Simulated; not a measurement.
# SiH₃ (doublet): trial inputs and their diagnosis at distance H1–H2 along a hydrogen transfer = 1.384 Å

3 inputs are run for SiH₃ (doublet) as typed; the log has to tell whether the result can be used and what must change.

The runs use an electronic-structure code, Gaussian basis; the settings change from run to run.

5 further runs of the same task are left out: 5 that didn't finish.

## 1. The system

The geometry derives from fragments relaxed apart (PBE0/def2-TZVP) and kept rigid, so it is no stationary point. A hydrogen atom is moved between rigid fragments.

4 atoms, charge 0, spin multiplicity 2.

Atoms are counted from 1 here; the program's logs count them from 0.

Bond lengths: H2–Si3 1.440 Å, Si3–H4 1.532 Å. Angles: H2–Si3–H4 105.0°.

## 2. Try 1

Contents of in.yaml:

```yaml
crystal:
  periodic: [false, false, false]
  atoms:
    - {symbol: H, position_ang: [-2.698691, 0.047936, 0.000000]}
    - {symbol: H, position_ang: [-1.314691, 0.047936, 0.000000]}
    - {symbol: Si, position_ang: [0.125309, 0.047936, 0.000000]}
    - {symbol: H, position_ang: [0.521743, -1.431577, 0.000000]}
basis:
  gaussian: {orbitals: def2-mTZVP}
magnetization: {spin_polarized: false, initial_magnetization: 1}
correlation: {active_space: {window: {electrons: 1, orbitals: 2}, fixed_orbitals: true, states: [{multiplicity: 2, weights: [0.5, 0.5, 1]}], root: 1}}
scf: {lower_state_search: light}
output: {forces: true}
```

Launch:

```bash
$ dft run in.yaml --threads 1 --pin off --events-out ev --progress --plain --max-ram 2393MiB
```

What it wrote:

```text
Functional definition: HF
  name "HF"
  cite "Fock, Z. Phys. 61, 126 (1930) doi:10.1007/BF01340294"
  parent pbe
  exchange = exact_x
  correlation = 0
487 factors; integrals over basis functions are off by at most 2.6e-7 eV
mean field evaluation 1: about -7903.2489 eV, gradient 8.9e0 eV
mean field evaluation 2: about -7903.2490 eV, gradient 8.9e0 eV
mean field evaluation 4: about -7904.5371 eV, gradient 2.6e0 eV
mean field evaluation 8: about -7904.7450 eV, gradient 2.2e-1 eV
mean field -7904.74552224 eV, -290.4940399134 hartree, gradient 9.4e-7 eV, S^2 0.750000; 0 other end points of the search recorded, 0 dependent functions left out
reference -7904.74552224 eV, -290.4940399134 hartree; 9, 8 occupied and 22, 23 virtual orbitals, 487 factors
Error: 3 states are sought, and the space of determinants holds 2 states of this symmetry and spin
```

It took 0.15 s on 1 thread of Arm Neoverse V2, shared host.

Diagnosis: The run stopped with an error. It says: «3 states are sought, and the space of determinants holds 2 states of this symmetry and spin». Cure: ask for fewer states or enlarge the space.

## 3. Try 2

Contents of in.yaml:

```yaml
crystal:
  periodic: [false, false, false]
  atoms:
    - {symbol: H, position_ang: [-1.264691, 0.097936, 0.000000]}
    - {symbol: H, position_ang: [-1.314691, 0.047936, 0.000000]}
    - {symbol: Si, position_ang: [0.125309, 0.047936, 0.000000]}
    - {symbol: H, position_ang: [0.521743, -1.431577, 0.000000]}
basis:
  gaussian: {orbitals: def2-SVP}
magnetization: {spin_polarized: false, initial_magnetization: 1}
correlation: {method: ccsd_t, electrons: valence}
```

Launched as before.

What it wrote, shortened:

```text
Functional definition: HF
  name "HF"
  cite "Fock, Z. Phys. 61, 126 (1930) doi:10.1007/BF01340294"
  parent pbe
[...]
319 factors; integrals over basis functions are off by at most 1.3e-3 eV
[...]
mean field -7739.79373237 eV, -284.4321734440 hartree, gradient 1.3e-6 eV, S^2 0.750000; 3 other end points of the search recorded, 0 dependent functions left out
determinant -7739.79373237 eV, -284.4321734440 hartree, with singles and doubles -7743.03096449 eV, -284.5511395299 hartree
determinant -7737.17079862 eV, -284.3357824067 hartree, with singles and doubles -7740.45806476 eV, -284.4565872090 hartree
5 core orbitals not correlated: weight in the atoms' cores, before any rotation towards them, 1.000 or more for the frozen orbitals, at most 0.000 for the correlated occupied ones
reference -7739.79373237 eV, -284.4321734440 hartree; 4, 3 occupied and 24, 25 virtual orbitals, 319 factors
second order -2.46917638 eV of doubles, -0.06636943 eV of singles
cycle   1  -3.23728579 eV  change   -5.4e-5 eV  update   3.6e-4
[...]
cycle   6  -3.23734545 eV  change   -4.0e-6 eV  update   4.5e-6
perturbative correction -0.05745848 eV, -0.0021115600 hartree
Total energy: -7743.08853629 eV, -284.5532552547 hartree
```

It took 0.51 s on 1 thread of Arm Neoverse V2, shared host.

**Diagnosis.** The run converged, which proves nothing about the input. One atom lies on top of another. The shortest distance is 0.07 Å, against 1.38 Å in the geometry of step 1. Its energy belongs to another geometry. Cure: restore its position.

## 4. Try 3

Contents of in.yaml:

```yaml
crystal:
  periodic: [false, false, false]
  atoms:
    - {symbol: H, position_ang: [-2.698691, 0.047936, 0.000000]}
    - {symbol: H, position_ang: [-1.314691, 0.047936, 0.000000]}
    - {symbol: Si, position_ang: [0.125309, 0.047936, 0.000000]}
    - {symbol: H, position_ang: [0.521743, -1.431577, 0.000000]}
basis:
  gaussian: {orbitals: "6-31++G**", fitting: {mean_field: def2-universal-jkfit}}
correlation: {method: fic_mrcisd_q, electrons: all, active_space: {window: {electrons: 3, orbitals: 3}}}
scf: {omitted_lower_state_checks: [cluster_reference]}
magnetization: {spin_polarized: true, initial_magnetization: 1}
```

Launched as before.

What it wrote:

```text
Error: invalid value for `correlation.active_space`: it starts from restricted Hartree–Fock orbitals; set hamiltonian.xc: hf without magnetization.spin_polarized
```

Run time: 0.03 s. Hardware: 1 thread of Arm Neoverse V2, shared host.

What is wrong: The run was refused. An active space is asked on unrestricted orbitals. To mend it, drop spin_polarized: true.

## 5. Summary

```csv
try,level,ended,cause,time
1,"CASCI(1,2)/def2-mTZVP",stopped by an error,"3 states are sought, and the space of determinants holds 2 states of this symmetry and spin",0.15 s
2,CCSD(T) on ROHF/def2-SVP,converged,one atom lies on top of another,0.51 s
3,"MRCISD+Q(3,3)/6-31++G**",refused,an active space is asked on unrestricted orbitals,0.03 s
```

1 stopped by an error, 1 converged, 1 refused. The input that converges on a wrong geometry or spin is the dangerous one: no error points at it, so geometry and ⟨S²⟩ have to be checked.
